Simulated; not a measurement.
In the unnamed program at the PBE level (PAW), BeBr₂ in the orthorhombic phase (Ibam; Be on 4a, Br on 8j) relaxes to a = 6.481 Å, b = 11.897 Å, c = 5.587 Å. Be has 4 nearest neighbours from 2.20 Å (tetrahedral); Br has 2 nearest neighbours from 2.20 Å (bent). Against the elements it lies at -1.04 eV/atom, with no fitted shifts.

It is gapped at this level: 5.16 eV (indirect).

Measured, for comparison: ΔH_f (eV/atom) -1.23 [room temperature; 298 K; as given in Amanda Wang, Ryan Kingsbury, Matthew McDermott et al., Scientific Reports (2021), doi:10.1038/s41598-021-94550-5] against -1.04. The calculation is for a static lattice.

The workflow started from a Materials Project entry (that database holds measured and hypothetical structures alike); the Crystallography Open Database files this formula in space group No. 72, but the cells were not matched. Its standing as an ambient phase is unchecked. The PBE relaxation kept the symmetry of its start; whether a distortion lowers the energy is not shown. The volume lies over 15 % above that of the usual cell of this phase: another minimum, or an error of the functional. A crystal of weakly bound chains computed without a dispersion correction: the cell and the soft elastic constants depend strongly on that. The references are the lowest solids computed at this level, not always the standard phases. Scalar-relativistic: spin–orbit coupling is off unless named, which matters more the heavier the elements.

Potentials: the later of the program's two PAW sets.
